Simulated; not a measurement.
In PBEsol (plane waves, PAW), NbB2 in the hexagonal phase (P6/mmm; Nb on 1a, B on 2d) relaxes to a = 3.094 Å, c = 3.293 Å. Against the elements it lies at -0.79 eV/atom, with no fitted shifts.

Electronic character: metallic (no gap). Gap from PBEsol with spin–orbit coupling: none (metallic).

The bulk modulus is 301 GPa. The relaxed-ion elastic constants in GPa are C11 = 620, C12 = 119, C13 = 195, C33 = 461, C44 = 237. The elastic constants imply a Debye temperature near 884 K. The highest mode at Γ lies at 807 cm^-1.

Measured, for comparison: ΔH_f (eV/atom) -0.62 [room temperature; 298 K; as given in Amanda Wang, Ryan Kingsbury, Matthew McDermott et al., Scientific Reports (2021), doi:10.1038/s41598-021-94550-5] against -0.79. The calculation is for a static lattice.

The workflow started from a Materials Project entry (that database holds measured and hypothetical structures alike); the Crystallography Open Database files this formula in space group No. 191, but the cells were not matched. Its standing as an ambient phase is unchecked. The PBEsol relaxation kept the symmetry of its start; of distortions, only those at the zone centre were tested. No spin polarisation was allowed. As this level gives no gap, shear constants depend on the k-mesh and smearing (Fermi–Dirac, 0.1 eV here). As this level gives no gap, phonon frequencies hold no LO–TO term and depend on the k-mesh and smearing (Fermi–Dirac, 0.1 eV here). The references are the lowest solids computed at this level, not always the standard phases. Spin–orbit coupling is left out wherever it is not named.

Potentials: the later of the program's two PAW sets.
